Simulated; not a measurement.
Question: InSe in space group P6_3/mmc (No. 194; In on 4f, Se on 4f) is relaxed with r²SCAN (plane waves, PAW). What lattice parameters of the conventional cell result?

Answer: a = 4.043 Å, c = 17.433 Å.

Question: Give the free coordinates with the occupied sites.

Answer: In one choice of origin and axes:

| atom | site | symmetry | x | y | z |
|---|---|---|---|---|---|
| In | 4f | 3m. | 0.3333 | 0.6667 | 0.1697 |
| Se | 4f | 3m. | 0.6667 | 0.3333 | 0.0975 |

Question: Is it a metal or does it have a gap at this level?

Answer: A gap of 0.95 eV, direct.

Measured, for comparison: gap (eV) 1.17 [temperature not stated; as given in Sangtae Kim, Miso Lee, Changho Hong et al., Scientific Data (2020), doi:10.1038/s41597-020-00723-8] against 0.95 (no spin–orbit coupling). The calculation is for a static lattice.

The cell was relaxed with r²SCAN under the symmetry of its start. A crystal of weakly bound layers computed without a dispersion correction: the cell and the soft elastic constants depend strongly on that. Scalar-relativistic: spin–orbit coupling is off unless named, which matters more the heavier the elements.

Potentials: the earlier of the program's two PAW sets. The files were generated under PBE; for other functionals the program regenerates the frozen cores, and for LDA and PBEsol the local potential too.
